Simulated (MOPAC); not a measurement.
MOPAC input (AM1):

```
AM1 FORCE THERMO(298,298) PRECISE LET CHARGE=1 GEO-OK AUX(PRECISION=9) THREADS=1
C2H6NO

O     0.32331156 1    1.28740976 1    0.22626599 1
C     0.05320633 1   -0.00816098 1   -0.00288543 1
N     1.00237203 1   -0.92052467 1   -0.19382042 1
C    -1.41753842 1   -0.29169747 1   -0.01634080 1
H     0.75676423 1   -1.87864273 1   -0.36208628 1
H    -1.90060322 1    0.33755507 1   -0.81274730 1
H    -1.63816918 1   -1.37101493 1   -0.20733306 1
H    -1.85418183 1    0.01188459 1    0.97400075 1
H     1.97876499 1   -0.69827797 1   -0.17869105 1
H     1.27686255 1    1.51419310 1    0.24281525 1
```

At this geometry AM1 gives one imaginary frequency (32i cm⁻¹), so the structure is a saddle point, not a minimum, despite the line "SYSTEM IS A GROUND STATE". The thermochemistry below counts that mode as a real vibration.

Output:

```
 *******************************************************************************
 **                                                                           **
 **                              MOPAC v23.2.5                                **
 **                                                                           **
 *******************************************************************************
 ** MOPAC's Digital Object Identifier: https://doi.org/10.5281/zenodo.6511958 **
 **                                                                           **
 ** Please cite the open-source release paper for use of this MOPAC version:  **
 ** J. E. Moussa and J. J. P. Stewart (2026)                                  **
 ** MOPAC: An open-source semiempirical molecular orbital program             **
 ** J. Open Source Softw., 11(119), 8025, https://doi.org/10.21105/joss.08025 **
 *******************************************************************************

                              AM1 CALCULATION RESULTS

 *******************************************************************************
 *  AM1        - The AM1 Hamiltonian to be used
 *  GEO-OK     - OVERRIDE INTERATOMIC DISTANCE AND OTHER SAFETY CHECKS
 *
 *
 *
 *                 CHARGE ON SYSTEM = +1
 *
 *
 *
 *  LET        - OVERRIDE SOME SAFETY CHECKS
 *  PRECISE    - TIGHTER CRITERIA TO BE USED
 *  FORCE      - FORCE CALCULATION SPECIFIED
 *  AUX        - OUTPUT AUXILIARY INFORMATION
 *  THERMO     - THERMODYNAMIC QUANTITIES TO BE CALCULATED
 *******************************************************************************
AM1 FORCE THERMO(298,298) PRECISE LET CHARGE=1 GEO-OK AUX(PRECISION=9) THREADS=1
 C2H6NO

   ATOM   CHEMICAL          X               Y               Z
  NUMBER   SYMBOL      (ANGSTROMS)     (ANGSTROMS)     (ANGSTROMS)

     1       O          0.32331156  *   1.28740976  *   0.22626599  *
     2       C          0.05320633  *  -0.00816098  *  -0.00288543  *
     3       N          1.00237203  *  -0.92052467  *  -0.19382042  *
     4       C         -1.41753842  *  -0.29169747  *  -0.01634080  *
     5       H          0.75676423  *  -1.87864273  *  -0.36208628  *
     6       H         -1.90060322  *   0.33755507  *  -0.81274730  *
     7       H         -1.63816918  *  -1.37101493  *  -0.20733306  *
     8       H         -1.85418183  *   0.01188459  *   0.97400075  *
     9       H          1.97876499  *  -0.69827797  *  -0.17869105  *
    10       H          1.27686255  *   1.51419310  *   0.24281525  *

          CARTESIAN COORDINATES

    NO.       ATOM           X           Y           Z

     1         O          0.3233      1.2874      0.2263
     2         C          0.0532     -0.0082     -0.0029
     3         N          1.0024     -0.9205     -0.1938
     4         C         -1.4175     -0.2917     -0.0163
     5         H          0.7568     -1.8786     -0.3621
     6         H         -1.9006      0.3376     -0.8127
     7         H         -1.6382     -1.3710     -0.2073
     8         H         -1.8542      0.0119      0.9740
[...]

 VIBRATION         20   12A'          ATOM PAIR      ENERGY CONTRIBUTION    RADIAL
 FREQUENCY          3035.20         C  4 -- H  7         +45.2% ( 69.2%)     98.6%
 TRANSITION DIPOLE   0.7170         C  4 -- H  8         +26.9% ( 53.3%)     90.4%
 TRAVEL (Ang.)       0.2417         C  4 -- H  6         +26.9% ( 53.3%)     90.4%
 REDUCED MASS        0.3803         C  2 -- C  4          +1.0% ( 10.4%)      0.0%
 EFFECTIVE MASS      1.4890
 FORCE CONSTANT      2.0643

 VIBRATION         21   13A'          ATOM PAIR      ENERGY CONTRIBUTION    RADIAL
 FREQUENCY          3118.16         C  4 -- H  7         +56.1% ( 72.3%)     98.7%
 TRANSITION DIPOLE   0.5955         C  4 -- H  8         +21.8% ( 45.1%)     92.9%
 TRAVEL (Ang.)       0.2355         C  4 -- H  6         +21.8% ( 45.1%)     92.9%
 REDUCED MASS        0.3899         C  2 -- C  4          +0.3% (  4.9%)     77.2%
 EFFECTIVE MASS      1.1368
 FORCE CONSTANT      2.2334

 VIBRATION         22   14A'          ATOM PAIR      ENERGY CONTRIBUTION    RADIAL
 FREQUENCY          3310.64         O  1 -- H 10         +98.7% ( 99.6%)    100.0%
 TRANSITION DIPOLE   1.1923         N  3 -- H  9          +0.6% (  8.0%)     99.9%
 TRAVEL (Ang.)       0.1477         O  1 -- C  2          +0.5% (  6.9%)      8.6%
 REDUCED MASS        0.9332         N  3 -- H  5          +0.1% (  3.4%)     85.3%
 EFFECTIVE MASS      1.3944
 FORCE CONSTANT      6.0260

 VIBRATION         23   15A'          ATOM PAIR      ENERGY CONTRIBUTION    RADIAL
 FREQUENCY          3374.24         N  3 -- H  5         +70.6% ( 86.2%)     99.1%
 TRANSITION DIPOLE   1.3831         N  3 -- H  9         +28.3% ( 54.6%)     94.5%
 TRAVEL (Ang.)       0.1798         C  2 -- N  3          +1.0% ( 10.4%)      0.9%
 REDUCED MASS        0.6179
 EFFECTIVE MASS      1.5784
 FORCE CONSTANT      4.1449

 VIBRATION         24   16A'          ATOM PAIR      ENERGY CONTRIBUTION    RADIAL
 FREQUENCY          3412.93         N  3 -- H  9         +71.9% ( 83.8%)     98.9%
 TRANSITION DIPOLE   1.4444         N  3 -- H  5         +26.8% ( 51.1%)     91.3%
 TRAVEL (Ang.)       0.1868         O  1 -- H 10          +0.7% (  8.2%)     98.6%
 REDUCED MASS        0.5662         C  2 -- N  3          +0.5% (  7.2%)     85.0%
 EFFECTIVE MASS      1.2505
 FORCE CONSTANT      3.8858

      SYMMETRY NUMBER FOR POINT-GROUP Cs  =  1

          SYSTEM IS A GROUND STATE

 C2H6NO

          MOLECULE IS NOT LINEAR

          THERE ARE 24 GENUINE VIBRATIONS IN THIS SYSTEM
          THIS THERMODYNAMICS CALCULATION IS LIMITED TO
          MOLECULES WHICH HAVE NO INTERNAL ROTATIONS

                    CALCULATED THERMODYNAMIC PROPERTIES
                                          *
   TEMP. (K)   PARTITION FUNCTION   H.O.F.    ENTHALPY  HEAT CAPACITY ENTROPY
                                   KCAL/MOL   CAL/MOLE    CAL/K/MOL  CAL/K/MOL

 298.00  VIB.     0.1139D+02                  1362.9210    10.5127     9.4073
         ROT.     0.4236D+05                   888.2803     2.9808    24.1526
         INT.     0.4824D+06                  2251.2013    13.4935    33.5600
         TRA.     0.4502D+27                  1480.4672     4.9680    38.1968
         TOT.                      111.274    3731.6685    18.4616    71.7568

   *: NOTE: HEATS OF FORMATION ARE RELATIVE TO THE
            ELEMENTS IN THEIR STANDARD STATE AT 298K
              (=  Standard Enthalpy of Formation).

            Hvib:  Zero-point energy is not included.
                   frequencies of less than zero cm-1 are not included.
            Hrot = (3/2)RT
            Htra = (3/2)RT + pV = (5/2)RT

            Heat capacity is Cp, not Cv

          For more information, see: HTTP://OpenMOPAC.net/Manual/thermochemistry.html

           FORCE CONSTANT IN CARTESIAN COORDINATES (Millidynes/A)

    ATOM   CHEMICAL       X               Y               Z
   NUMBER   SYMBOL  FORCE CONSTANT  FORCE CONSTANT  FORCE CONSTANT

      1       O       10.902189        7.455381        0.443592
      2       C       14.112249       13.932560        2.802459
      3       N       12.567448       14.463169        1.185744
      4       C        8.706419        7.603070        7.526018
      5       H        6.388687        1.088466        0.251805
      6       H        1.119143        1.771490        3.555263
      7       H        5.279318        0.818960        0.606794
      8       H        1.119216        1.771276        3.555403
      9       H        1.991497        5.555236        0.239817
     10       H        2.084527        5.129684        0.140076

 **********************
 *                    *
 * JOB ENDED NORMALLY *
 *                    *
 **********************

 == MOPAC DONE ==
```

The dipole moment of an ion depends on the origin.
